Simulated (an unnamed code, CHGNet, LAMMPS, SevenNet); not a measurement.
Surface energy (computed: mean of the (100), (110) and (111) faces) of fcc Rh: levels of theory against measurement

Reference value: 2.7 J/m² (measured, 0 K, liquid surface tension extrapolated to 0 K by a phenomenological method; average over faces, our sources range from 2.60 to 2.70; as tabulated in Patra et al. (2017), arXiv:1702.08515).

```json
[
 {"level (code)": "Lennard-Jones jacobson2022 (LAMMPS)", "value (J/m²)": "5.48"},
 {"level (code)": "CHGNet 0.3.0", "value (J/m²)": "1.74"},
 {"level (code)": "SevenNet-0", "value (J/m²)": "1.77"},
 {"level (code)": "SevenNet-l3i5", "value (J/m²)": "1.77"},
 {"level (code)": "PBE (unnamed code)", "value (J/m²)": "?"},
 {"level (code)": "PBEsol (unnamed code)", "value (J/m²)": "2.72"},
 {"level (code)": "r²SCAN (unnamed code)", "value (J/m²)": "?"}
]
```

Q: Complete the blanks.

A: 
- PBE (unnamed code), value (J/m²): 2.29
- r²SCAN (unnamed code), value (J/m²): 2.53

Differences against the reference: Lennard-Jones jacobson2022 +103 %, CHGNet 0.3.0 -36 %, SevenNet-0 -34 %, SevenNet-l3i5 -34 %, PBE -15.2 %, PBEsol +0.7 %, r²SCAN -6.3 %.

Once the reference is moved by up to 6.7 % (a margin picked here for doubts on the reference and the settings, and for temperature and zero-point motion) and values within 1.7 % count as equal, the nearest can be PBEsol (+0.7 %) or r²SCAN (-6.3 %). Farthest off among them: Lennard-Jones jacobson2022 (+103 %).

Computed faces are unreconstructed. Each level is taken at its own relaxed cell. The unnamed code's density-functional and Hartree–Fock values are scalar-relativistic unless marked +SOC, with PAW data made under PBE.

Empirical potentials (Lennard-Jones jacobson2022) are fitted to chosen data: where that held the value shown, agreement is built in, and what lay outside the fit can be far off. Machine-learned potentials (CHGNet 0.3.0, SevenNet-0, SevenNet-l3i5) are trained on DFT data for bulk crystals (MPtrj), so surfaces test them outside what they were mainly trained on.

Differences are worked out from the printed values.
